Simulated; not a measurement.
According to plane-wave PAW PBE, MoS2 in the hexagonal phase (P6_3/mmc; Mo on 2c, S on 4f) relaxes to a = 3.185 Å, c = 14.805 Å. Mo has 6 nearest neighbours from 2.41 Å (trigonal prismatic); S has 3 nearest neighbours from 2.41 Å (trigonal pyramidal). Against the elements it lies at -894 meV/atom, with no fitted shifts.

It is gapped at this level: 1.45 eV (indirect). The valence maximum lies at Γ and the conduction minimum at K (2 equivalent valleys). The hole mass is 0.95, 1.7, 1.7 mₑ (principal values).

Measured, for comparison: gap (eV) 1.23 [bulk 2H; room temperature; as given in Carlos M. O. Bastos, Rafael Besse, Juarez L. F. Da Silva et al., Physical Review Materials (2019), arXiv:1903.08112] against 1.45 (no spin–orbit coupling); a (Å) 3.160 [room temperature; 300 K; as given in arXiv:1605.07067] against 3.185; c (Å) 12.294 [room temperature; 300 K; as given in arXiv:1605.07067] against 14.805 (so far off that another phase or state, or a fault of the measured value, is possible). The calculation is for a static lattice.

The cell was relaxed with PBE under the symmetry of its start. No spin polarisation was allowed. The volume lies over 15 % above that of the usual cell of this phase: another minimum, or an error of the functional. A crystal of weakly bound layers computed without a dispersion correction: the cell and the soft elastic constants depend strongly on that. The references are the lowest solids computed at this level, not always the standard phases. Scalar-relativistic: spin–orbit coupling is off unless named, which matters more the heavier the elements.

Potentials: the later of the program's two PAW sets.
